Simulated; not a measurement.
System: rock-salt LiBr. Method: r²SCAN0 (plane waves, PAW).

Numerical settings: plane-wave cutoff 520 eV, 8×8×8 k mesh, Fermi–Dirac smearing 0.01 eV, scalar-relativistic PAW data made under PBE.

The direct gap at Γ against volume; x = 100 ln(V/20.320 Å³). One gap is withheld.

| V (Å³/atom) | x | gap (eV) |
|---|---|---|
| 19.304 | -5.13 | ? |
| 19.901 | -2.08 | 7.607 |
| 20.320 | 0.00 | 7.496 |
| 20.828 | 2.47 | 7.370 |
| 21.336 | 4.88 | 7.252 |

Task: Fit a straight line to the rows shown, give the volume deformation potential and predict the withheld gap.

Result: Means of the 4 rows: x̄ = 1.317, ȳ = 7.4313 eV. Σ(x − x̄)(y − ȳ) = -1.3916 and Σ(x − x̄)² = 27.298, so the slope is -0.0510 eV per unit of x, and dE_g/d ln V = -5.1 eV. At x = -5.13: 7.4313 + (-0.0510) × (-5.13 − (1.317)) = 7.760 eV. The run gives 7.776 eV, 0.016 eV above the line, as the curve bends the same way over all rows.

Measured, for comparison: band gap 7.6 eV (temperature not stated, no zero-point or thermal correction; as tabulated in Abedi et al. (2022), arXiv:2211.14644).

Spin–orbit coupling is not included.
